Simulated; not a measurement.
In the unnamed program at the PBE level (PAW), SnTe in the rock salt structure (Fm-3m) relaxes to a = 6.409 Å. Te has 6 nearest neighbours from 3.20 Å (octahedral); Sn has 6 nearest neighbours from 3.20 Å (octahedral). Its formation energy from the elements is -0.29 eV/atom, with no fitted shifts.

The Kohn–Sham gap is 0.05 eV (direct). The valence maximum lies at L and the conduction minimum at L (4 equivalent valleys). The screened hybrid HSE06 puts the gap at 0.30 eV. Gap from PBE with spin–orbit coupling: 0.11 eV (the band order may be inverted).

The bulk modulus is 40.2 GPa. The relaxed-ion elastic constants in GPa are C11 = 116, C12 = 4.0, C44 = 16.6. The elastic constants imply a Debye temperature near 217 K. The phonon dispersion is unstable, down to 69i cm⁻¹. Bader charges are Te -0.66, Sn +0.66 e.

Measured, for comparison: gap (eV) 0.30 [bulk gap, ARPES or transport; 0 K or low temperature; 4 K; as given in Yoichi Ando, Journal of the Physical Society of Japan (2013), arXiv:1304.5693] against 0.05 (0.11 with spin–orbit coupling); HSE06 0.30; a (Å) 6.316 [room temperature; as given in Ayanesh Maiti, Ankita Singh, Kartik K. Iyer et al., Applied Physics Letters (2022), arXiv:2109.01420] against 6.409; B₀ (GPa) 37.8 [temperature not stated; as given in Cormac Toher, Corey Oses, Jose J. Plata et al., Physical Review Materials (2017), arXiv:1611.05714] against 40.2. The calculation is for a static lattice.

The cell was relaxed with PBE under the symmetry of its start. The references are the lowest solids computed at this level, not always the standard phases. Spin–orbit coupling is left out wherever it is not named.

Potentials: the later of the program's two PAW sets.
